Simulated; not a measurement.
With plane-wave PAW PBEsol, Sn in the β-Sn type structure (I4_1/amd) relaxes to a = 5.856 Å, c = 3.135 Å.

Electronic character: metallic (no gap).

The bulk modulus is 56.2 GPa. The relaxed-ion elastic constants in GPa are C11 = 75.0, C12 = 60.5, C13 = 31.0, C33 = 108, C44 = 22.7, C66 = 22.8. The elastic constants imply a Debye temperature near 183 K.

Measured, for comparison: B₀ (GPa) 57.0 [temperature not stated; as given in Tao Chen, Fengbo Yuan, Jianchuan Liu et al., Physical Review Materials (2023), arXiv:2209.05059] against 56.2; C11 (GPa) 75.3 [temperature not stated; as given in Daniel N. Blaschke, Journal of Physics and Chemistry of Solids (2018), arXiv:1804.01586] against 75.0; C12 (GPa) 61.6 [temperature not stated; as given in Daniel N. Blaschke, Journal of Physics and Chemistry of Solids (2018), arXiv:1804.01586] against 60.5. The calculation is for a static lattice.

The cell was relaxed with PBEsol under the symmetry of its start. As this level gives no gap, shear constants depend on the k-mesh and smearing (Fermi–Dirac, 0.1 eV here). Axis ratios of metals converge slowly with the k-mesh, so a and c are less sure than the volume. On the denser mesh and wider smearing of the elastic run this cell carries a stress of 0.4 GPa. Spin–orbit coupling is left out wherever it is not named.

Potentials: the later of the program's two PAW sets.
